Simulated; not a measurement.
Species: thiooxirane, C$_{2}$H$_{4}$S (charge 0, singlet). SMILES: S1CC1
Geometry from a B3LYP-D3(BJ)/def2-TZVP optimisation:
```
C
H 1 1.0824
H 1 1.0824 2 114.91
C 1 1.4789 2 118.24 3 147.30
H 4 1.0824 1 118.24 2 0.00
H 4 1.0824 5 114.91 1 147.30
S 1 1.8219 2 115.22 3 -137.55
```
Charge 0, spin multiplicity 1.

Wanted: enthalpy of formation at 298 K, in kcal/mol. Terms: UHF or UKS for open shells; spin-orbit terms left out; non-relativistic; no dispersion term unless named. First-principles rows: single points at B3LYP-D3(BJ) geometries, with unscaled harmonic terms from B3LYP/6-31G* at its own minima, enthalpies of formation by atomisation with measured atoms.

```tsv
species	coefficient	E at B3LYP/STO-3G, Eh	E at wB97X-V/def2-TZVPD, Eh	H(298 K) - E, kcal/mol
C1CS1	+1	-471.42160	-476.74328	37.46
C atom	-2	-37.35240	-37.84665	-
H atom	-4	-0.46753	-0.50049	-
S atom	-1	-393.67266	-398.04881	-
```

The atoms take no thermal term, since their enthalpies of formation at 0 K are used: the result is the sum of coefficient times E, plus the molecule's thermal term, plus number times (enthalpy of formation minus H(298) - H(0)) over the atoms. Measured values of the atoms (G2/97 table in ASE), kcal/mol:

| atom | number | enthalpy of formation of the gas at 0 K | H(298) - H(0) of the element's standard state |
|---|---|---|---|
| C | 2 | 169.98 | 0.25 |
| H | 4 | 51.63 | 1.01 |
| S | 1 | 65.66 | 1.05 |

Measured values: G2/97 table in ASE (Curtiss et al.); they hold spin-orbit and core effects, anharmonicity.  Value to compare with, the measured value: 19.6 kcal/mol. 1 Eh = 627.5095 kcal/mol.

Task: Work the quantity out at each level, and compare with the measured value.

Result: 
- B3LYP/STO-3G: the sum of coefficient times E is -1.17402 Eh, or -736.71 kcal/mol; the thermal terms add 37.46; the atoms' measured terms add 606.55. Result: -92.7 kcal/mol. Its error against the measured value is -112.3 kcal/mol.
- wB97X-V/def2-TZVPD: the sum of coefficient times E is -0.99921 Eh, or -627.01 kcal/mol; the thermal terms add 37.46; the atoms' measured terms add 606.55. Result: 17.0 kcal/mol. Its error against the measured value is -2.6 kcal/mol.
